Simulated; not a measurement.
Question: Au (fcc (Cu type), space group No. 225) is relaxed with r²SCAN+D4 (plane waves, PAW). What lattice parameters of the conventional cell result?

Answer: a = 4.109 Å.

Measured, for comparison: a (Å) 4.062 [static lattice; 0 K; as given in Daniel Mejia-Rodriguez, S. B. Trickey, Physical review. B. (2018), arXiv:1807.09216] against 4.109. The calculation is for a static lattice.

Space group Fm-3m (fcc (Cu type)). The r²SCAN+D4 relaxation kept the symmetry of its start. The pairwise dispersion correction was not fitted to metals. Scalar-relativistic: spin–orbit coupling is off unless named, which matters more the heavier the elements.

Potentials: the later of the program's two PAW sets.
